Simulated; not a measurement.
Rock-salt LiBr, treated with r²SCANh (plane waves, PAW).

Numerical settings: plane-wave cutoff 520 eV, 8×8×8 k mesh, Fermi–Dirac smearing 0.01 eV, scalar-relativistic PAW data made under PBE.

Equation-of-state points:

| V (Å³/atom) | E − E_lowest (meV/atom) | P (GPa) |
|---|---|---|
| 19.437 | 5.06 | 1.642 |
| 19.901 | 1.48 | 0.850 |
| 20.460 | 0.00 | 0.018 |
| 20.972 | 1.03 | -0.643 |
| 21.483 | 4.02 | -1.220 |

### Question
Fit the third-order Birch–Murnaghan equation and give B0 and B′.

### Answer
V0 = 20.473 Å³/atom, B0 = 28.2 GPa, B′ = 4.5 (fit to the energies at full precision).

Measured, for comparison: bulk modulus 26.3 GPa (4 K, zero-point motion not removed; as tabulated in Doll and Stoll (1998), arXiv:cond-mat/9801031); equilibrium volume per atom 20.34 Å³/atom (low temperature, zero-point motion not removed; as tabulated in Doll and Stoll (1998), arXiv:cond-mat/9801031). Computed (rounded) less measured: bulk modulus +7 %, equilibrium volume per atom +0.6 %.

Static lattice: no zero-point or thermal effects.

The program is a code for electronic structure.
